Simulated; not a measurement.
According to plane-wave PAW r²SCAN, KNbO3 in the cubic perovskite structure (Pm-3m) relaxes to a = 3.996 Å. K has 12 nearest neighbours from 2.83 Å (cuboctahedral); Nb has 6 nearest neighbours from 2.00 Å (octahedral). Its formation energy from the elements is -2.74 eV/atom, with no fitted shifts.

The Kohn–Sham gap is 1.95 eV (indirect). The valence maximum lies at R and the conduction minimum at Γ. HSE06 on the same cell gives 2.81 eV. Gap from r²SCAN with spin–orbit coupling: 1.90 eV.

The bulk modulus is 195 GPa. The relaxed-ion elastic constants in GPa are C11 = 424, C12 = 80.9, C44 = 101. The elastic constants imply a Debye temperature near 730 K. Perturbation theory gives ε∞ = 5.74. Born charges are K +1.12, Nb +9.39, O -3.51 e. The phonon dispersion is unstable, down to 221i cm⁻¹. Without the LO–TO term the highest mode at Γ lies at 489 cm⁻¹. Bader charges are K +0.84, Nb +2.89, O -1.24 e.

Measured, for comparison: a (Å) 4.020 [high temperature; as given in Yubo Zhang, Jianwei Sun, John P. Perdew et al., Physical review. B. (2017), arXiv:1702.04817] against 3.996. The calculation is for a static lattice.

This is a known high-temperature phase of the composition, computed here at zero pressure and temperature. Symmetry was held in the r²SCAN relaxation. The run is not spin-polarised. The references are the lowest solids computed at this level, not always the standard phases (solids in place of the gases). Scalar-relativistic: spin–orbit coupling is off unless named, which matters more the heavier the elements.

Potentials: the later of the program's two PAW sets.
